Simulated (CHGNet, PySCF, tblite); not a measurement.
## Ladder of methods for the cohesive energy of rock-salt LiF

Reference value: 4.46 eV/atom (measured, static lattice: zero-point vibration energy added; as tabulated in Mejia-Rodriguez and Trickey (2018), arXiv:1807.09216).

```json
[
 {"level (code)": "GFN1-xTB (tblite)", "value (eV/atom)": "4.18", "cell (Å³/atom)": "8.91", "error (eV/atom)": "-0.28"},
 {"level (code)": "CHGNet 0.3.0", "value (eV/atom)": "4.14", "cell (Å³/atom)": "8.56", "error (eV/atom)": "-0.32"},
 {"level (code)": "PBE (PySCF)", "value (eV/atom)": "4.32 ± 0.04", "cell (Å³/atom)": "8.40", "error (eV/atom)": "-0.14"},
 {"level (code)": "Hartree–Fock (PySCF)", "value (eV/atom)": "3.38 ± 0.05", "cell (Å³/atom)": "7.89", "error (eV/atom)": "-1.08"},
 {"level (code)": "CCSD(T) (PySCF)", "value (eV/atom)": "4.47 ± 0.1", "cell (Å³/atom)": "8.08", "error (eV/atom)": "+0.01"}
]
```

Leaving aside GFN1-xTB (doubt noted below), CHGNet 0.3.0 (doubt noted below): Closest of the ranked levels: CCSD(T) (+0.01 eV/atom). Among them Hartree–Fock (-1.08 eV/atom) misses by most. Within 0.2 eV/atom: PBE, CCSD(T).

A ± on a computed value is a rough bar: the spread of its extrapolation, a floor set from checks against published values, or a statistical error. GFN1-xTB: the free atoms are run in the same model without spin. GFN1-xTB: the method was fitted mainly to molecules. GFN1-xTB: the run uses a supercell at the zone centre in place of a k mesh. CHGNet 0.3.0: free atoms can lie outside what these potentials were trained on. CHGNet 0.3.0: the energies of CHGNet 0.3.0 can hold anion corrections fitted to measured formation enthalpies. Each level is taken at its own relaxed cell.

Machine-learned potentials (CHGNet 0.3.0) are trained on DFT data: a solid inside that data is no test of them.

Differences are worked out from the printed values.
